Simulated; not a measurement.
# C4H6O: single points with varied inputs, part 2 of 2

Gaussian basis; the settings change from run to run. Earlier steps stand in the parts before.

**7. RPA/cc-pVTZ-DK**

Set apart from the defaults: atoms shaken by 0.08 Å, a point charge of 2.00 e beside it, high accuracy.

File in.yaml:

```yaml
crystal:
  periodic: [false, false, false]
  atoms:
    - {symbol: C, position_ang: [-1.826113, -0.635202, -0.120191]}
    - {symbol: C, position_ang: [-0.462478, -0.332758, 0.365312]}
    - {symbol: C, position_ang: [0.575503, 0.178625, -0.093698]}
    - {symbol: C, position_ang: [1.673132, 0.760963, 0.465523]}
    - {symbol: O, position_ang: [0.742786, 0.336487, -1.512699]}
    - {symbol: H, position_ang: [-2.464283, -1.003628, 0.355081]}
    - {symbol: H, position_ang: [-1.719775, -0.598253, -1.172965]}
    - {symbol: H, position_ang: [-0.490993, -0.349769, 1.643421]}
    - {symbol: H, position_ang: [1.476985, 0.711332, 1.640726]}
    - {symbol: H, position_ang: [2.524516, 1.125832, 0.103093]}
    - {symbol: H, position_ang: [-0.084622, -0.360235, -1.667857]}
basis:
  gaussian: {orbitals: cc-pVTZ-DK, point_charges: [{charge: 2.00, position_ang: [6.520, 0.998, -0.901]}]}
hamiltonian: {xc: {name: HF}}
correlation: {method: rpa}
accuracy: high
```

Command:

```console
$ dft run in.yaml --threads 4 --pin off --events-out ev --progress --plain --max-ram 10444MiB
```

The log of the run:

```text
Functional definition: HF
  name "HF"
  cite "Fock, Z. Phys. 61, 126 (1930) doi:10.1007/BF01340294"
  parent pbe
  exchange = exact_x
  correlation = 0
4240 factors; integrals over basis functions are off by at most 1.8e-8 eV
mean field evaluation 1: about -6247.9174 eV, gradient 4.0e1 eV
mean field evaluation 2: about -6248.2419 eV, gradient 4.0e1 eV
mean field evaluation 4: about -6252.4464 eV, gradient 5.7e0 eV
mean field evaluation 8: about -6252.5515 eV, gradient 3.3e-1 eV
mean field evaluation 16: about -6252.5523 eV, gradient 3.0e-7 eV
mean field -6252.55227021 eV, -229.7770577982 hartree, gradient 1.3e-8 eV, S^2 0.000000; 0 other end points of the search recorded, 0 dependent functions left out; unrestricted orbitals would lower it
5 core orbitals not correlated: weight in the atoms' cores, before any rotation towards them, 1.000 or more for the frozen orbitals, at most 0.000 for the correlated occupied ones
reference -6252.55227021 eV, -229.7770577982 hartree; 14, 14 occupied and 215, 215 virtual orbitals, 4240 factors
Total energy: -6281.58683037 eV, -230.8440582037 hartree
Relativity: scalar
```

Wall time 14 s (4 threads of Intel Xeon Platinum 8488C, shared host); peak memory 1.8 GiB.

**8. revPBE0/def2-SVPD**

Options: atoms shaken by 0.15 Å, a point charge of -1.00 e beside it, D3(BJ) with three-body dispersion, the search for lower states set to full.

File in.yaml:

```yaml
crystal:
  periodic: [false, false, false]
  atoms:
    - {symbol: C, position_ang: [-1.286982, -0.581050, -0.049237]}
    - {symbol: C, position_ang: [-0.789081, -0.365697, 0.516510]}
    - {symbol: C, position_ang: [0.377676, 0.237213, -0.064750]}
    - {symbol: C, position_ang: [1.623514, 0.706128, 0.700225]}
    - {symbol: O, position_ang: [0.507941, 0.317425, -1.456299]}
    - {symbol: H, position_ang: [-2.237963, -1.170929, 0.621587]}
    - {symbol: H, position_ang: [-1.869811, -0.467455, -1.367561]}
    - {symbol: H, position_ang: [-0.561660, -0.047947, 1.728984]}
    - {symbol: H, position_ang: [1.402146, 0.795573, 1.829462]}
    - {symbol: H, position_ang: [2.262526, 1.061533, 0.196062]}
    - {symbol: H, position_ang: [-0.130343, -0.268937, -1.812637]}
basis:
  gaussian: {orbitals: def2-SVPD, point_charges: [{charge: -1.00, position_ang: [7.108, 0.905, -0.467]}]}
hamiltonian: {xc: {name: revPBE0}, dispersion: d3bjatm}
scf: {lower_state_search: full}
output: {forces: true}
```

Same command.

The log of the run, shortened:

```text
Functional definition: revPBE0
  name "revPBE0"
  cite "Zhang & Yang, Phys. Rev. Lett. 80, 890 (1998) doi:10.1103/PhysRevLett.80.890"
  cite "Adamo & Barone, J. Chem. Phys. 110, 6158 (1999) doi:10.1063/1.478522"
  cite "Perdew, Burke & Ernzerhof, Phys. Rev. Lett. 77, 3865 (1996) doi:10.1103/PhysRevLett.77.3865"
[...]
1245 factors; their error is unknown
[...]
mean field -6247.74396599 eV, -229.6003558773 hartree, gradient 3.1e-5 eV, S^2 0.000000; 0 other end points of the search recorded, 0 dependent functions left out
[...]
reference -6247.74400996 eV, -229.6003574931 hartree; 19, 19 occupied and 132, 132 virtual orbitals, 1245 factors
Total energy: -6248.22669580 eV, -229.6180958705 hartree
Atom 0 at    -1.286982    -0.581050    -0.049237 Å, force  -129.799034   -56.096228  -131.504033 eV/Å
Atom 1 at    -0.789081    -0.365697     0.516510 Å, force   123.381852    55.330907   133.582055 eV/Å
Atom 2 at     0.377676     0.237213    -0.064750 Å, force    11.118997     4.725155     0.930605 eV/Å
Atom 3 at     1.623514     0.706128     0.700225 Å, force   -16.637307    -7.047728     5.903478 eV/Å
Atom 4 at     0.507941     0.317425    -1.456299 Å, force     0.570093     0.620585     2.810442 eV/Å
Atom 5 at    -2.237963    -1.170929     0.621587 Å, force    -0.087718     0.418808    -2.697762 eV/Å
Atom 6 at    -1.869811    -0.467455    -1.367561 Å, force     2.457461    -0.523603     3.504143 eV/Å
Atom 7 at    -0.561660    -0.047947     1.728984 Å, force    -0.887090    -1.654507    -2.624171 eV/Å
Atom 8 at     1.402146     0.795573     1.829462 Å, force     0.972176    -0.139226    -1.886952 eV/Å
Atom 9 at     2.262526     1.061533     0.196062 Å, force    10.076482     5.310912    -7.015820 eV/Å
Atom 10 at    -0.130343    -0.268937    -1.812637 Å, force    -1.163294    -0.950558    -1.010766 eV/Å
Dipole moment:    -0.075455    -0.080393     0.076047 e Å
```

It took 1.6 s on 4 threads of Intel Xeon Platinum 8488C, shared host.

Largest force 193.101 eV/Å, dipole 0.64 D.

**9. B97M-V/def2-TZVP**

Options: multiplicity 3, coordinates scaled by 1.05.

File in.yaml:

```yaml
crystal:
  periodic: [false, false, false]
  atoms:
    - {symbol: C, position_ang: [-1.756570, -0.681114, -0.172503]}
    - {symbol: C, position_ang: [-0.602572, -0.290055, 0.512360]}
    - {symbol: C, position_ang: [0.672240, 0.262189, -0.128918]}
    - {symbol: C, position_ang: [1.720836, 0.786710, 0.639893]}
    - {symbol: O, position_ang: [0.766670, 0.264340, -1.550285]}
    - {symbol: H, position_ang: [-2.658134, -1.093834, 0.382809]}
    - {symbol: H, position_ang: [-1.871404, -0.587068, -1.303316]}
    - {symbol: H, position_ang: [-0.567862, -0.374646, 1.647992]}
    - {symbol: H, position_ang: [1.629177, 0.825959, 1.769937]}
    - {symbol: H, position_ang: [2.660122, 1.196284, 0.150127]}
    - {symbol: H, position_ang: [0.075958, -0.368614, -1.926362]}
basis:
  gaussian: {orbitals: def2-TZVP}
magnetization: {spin_polarized: true, initial_magnetization: 2}
hamiltonian: {xc: {name: B97M-V}}
```

Same command.

The log of the run, shortened:

```text
Functional definition: B97M-V
  name "B97M-V"
  cite "Mardirossian & Head-Gordon, J. Chem. Phys. 142, 074111 (2015) doi:10.1063/1.4907719"
  cite "Becke, J. Chem. Phys. 107, 8554 (1997) doi:10.1063/1.475007"
  cite "Vydrov & Van Voorhis, J. Chem. Phys. 133, 244103 (2010) doi:10.1063/1.3521275"
  # Of w^i u^j: cxij and so on, Table III.
[...]
  gx(w, u) = cx00 + cx01*u + cx02*u^2 + (cx10 + cx11*u)*w
  gss(w, u) = css00 + css02*u^2 + css10*w + (css32*w^3 + css42*w^4)*u^2
  gos(w, u) = cos00 + cos01*u + cos03*u^3 + cos10*w + cos32*w^3*u^2
[...]
      + integral(e_c_pw_mod_opposite_spin*gos(b97_w_opposite, b97_u_opposite)) + vv10(b, c)
1135 factors; their error is unknown
[...]
mean field -6290.08510375 eV, -231.1563639899 hartree, gradient 5.3e-5 eV, S^2 2.010414; 3 other end points of the search recorded, 0 dependent functions left out
reference -6290.08516178 eV, -231.1563661224 hartree; 20, 18 occupied and 171, 173 virtual orbitals, 1135 factors
Total energy: -6290.08516178 eV, -231.1563661224 hartree
```

It took 7.5 s on 4 threads of Intel Xeon Platinum 8488C, shared host.

⟨S²⟩ 2.010.

**10. RPBE/def2-mTZVP**

This run has D3(BJ) dispersion, the search for lower states set to light.

File in.yaml:

```yaml
crystal:
  periodic: [false, false, false]
  atoms:
    - {symbol: C, position_ang: [-1.672923, -0.648680, -0.164289]}
    - {symbol: C, position_ang: [-0.573878, -0.276243, 0.487962]}
    - {symbol: C, position_ang: [0.640228, 0.249703, -0.122779]}
    - {symbol: C, position_ang: [1.638891, 0.749247, 0.609422]}
    - {symbol: O, position_ang: [0.730162, 0.251752, -1.476462]}
    - {symbol: H, position_ang: [-2.531556, -1.041747, 0.364580]}
    - {symbol: H, position_ang: [-1.782290, -0.559112, -1.241253]}
    - {symbol: H, position_ang: [-0.540821, -0.356805, 1.569517]}
    - {symbol: H, position_ang: [1.551598, 0.786627, 1.685654]}
    - {symbol: H, position_ang: [2.533449, 1.139318, 0.142978]}
    - {symbol: H, position_ang: [0.072341, -0.351061, -1.834630]}
basis:
  gaussian: {orbitals: def2-mTZVP}
hamiltonian: {xc: {name: RPBE}, dispersion: d3bj}
scf: {lower_state_search: light}
```

Launched as before.

The log of the run:

```text
Functional definition: RPBE
  name "RPBE"
  cite "Hammer, Hansen & Nørskov, Phys. Rev. B 59, 7413 (1999) doi:10.1103/PhysRevB.59.7413"
  cite "Perdew, Burke & Ernzerhof, Phys. Rev. Lett. 77, 3865 (1996) doi:10.1103/PhysRevLett.77.3865"
  parameter kappa = 0.804
  parameter beta = 0.06672455060314922
  exchange = rpbe_x(kappa = kappa, mu = beta*pi^2/3)
  correlation = pbe_c(beta = beta)
1152 factors; their error is unknown
mean field evaluation 1: about -6281.1504 eV, gradient 7.5e1 eV
mean field evaluation 2: about -6265.9337 eV, gradient 1.1e2 eV
mean field evaluation 4: about -6293.4034 eV, gradient 1.3e1 eV
mean field evaluation 8: about -6293.8447 eV, gradient 1.2e-1 eV
mean field evaluation 16: about -6293.7894 eV, gradient 3.3e-4 eV
mean field -6293.78940064 eV, -231.2924943900 hartree, gradient 7.7e-5 eV, S^2 0.000000; 0 other end points of the search recorded, 0 dependent functions left out
reference -6293.78944235 eV, -231.2924959225 hartree; 19, 19 occupied and 99, 99 virtual orbitals, 1152 factors
Total energy: -6294.86144213 eV, -231.3318911881 hartree
```

Wall time 0.7 s (4 threads of Intel Xeon Platinum 8488C, shared host).

**11. The runs in one table**

```csv
level,charge,multiplicity,geometry,functions,energy (eV),time
r2SCANh/def2-TZVPD,0,1,relaxed,242,-6290.249,2.3 s
wB97X/x2c-TZVPPall,1,2,relaxed,239,-6286.807,36 s
rPW86-PBE/aug-cc-pVDZ,0,1,shaken,169,-6296.318,3.3 s
PBE0-DH/def2-mTZVP,0,1,relaxed,118,-6285.510,1.2 s
SPW92/def2-SVP,1,2,shaken,100,-6223.694,0.45 s
RPA/cc-pVTZ-DK,0,1,"shaken, point charge",234,-6281.587,14 s
revPBE0/def2-SVPD,0,1,"shaken, point charge",151,-6248.227,1.6 s
B97M-V/def2-TZVP,0,3,scaled,191,-6290.085,7.5 s
RPBE/def2-mTZVP,0,1,relaxed,118,-6294.861,0.7 s
```

**12. Outcome**

The summary covers parts 1 to 2.

```
                                         quantity                     value
                                             runs                         9
                                         quickest    SPW92/def2-SVP, 0.45 s
                                          slowest  wB97X/x2c-TZVPPall, 36 s
spread of total energies, same state and geometry                    9.4 eV
```

**Reading.** wB97X/x2c-TZVPPall took 79 times as long as SPW92/def2-SVP. The jobs differ in tasks and options as well as level. The totals spread over 9 eV; they can't be compared across methods or bases.
